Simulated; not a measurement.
We consider chalcopyrite AgAlS2, described by r²SCAN+rVV10 (PAW).

Settings: plane-wave cutoff 560 eV, 8×8×8 k mesh, Fermi–Dirac smearing 0.01 eV, no spin polarisation, scalar-relativistic PAW data made under PBE.

Cell (relaxed at this level):

AgAlS₂ is taken in the tetragonal space group I-42d (No. 122), the chalcopyrite structure, Pearson symbol tI16. Lattice parameters: a = 5.7084 Å, b = 5.7084 Å, c = 10.2927 Å, α = 90.00°, β = 90.00°, γ = 90.00°. Al on 4b has 4 S at 2.253 Å (tetrahedral). Ag on 4a has 4 S at 2.551 Å (tetrahedral). S on 8d is coordinated by 2 Al at 2.253 Å and 2 Ag at 2.551 Å (tetrahedral). (Neighbours: up to the widest gap in distance over summed covalent radii, below 1.35, at either atom; cation-cation and far metal-metal contacts left out.)
(The calculation used a cell of 8 atoms; values per cell refer to that cell.)

Q: Estimate the band gap and smallest direct gap on the k points sampled that the calculation returns.

A: 
* **band gap**: 2.50 eV
* **smallest direct gap on the k points sampled**: 2.51 eV

Measured, for comparison: band gap 3.6 eV (temperature not stated, no zero-point or thermal correction, direct or pseudo-direct at Γ; as tabulated in Ghosh et al. (2024), arXiv:2401.16805).

Spin–orbit coupling is not included.
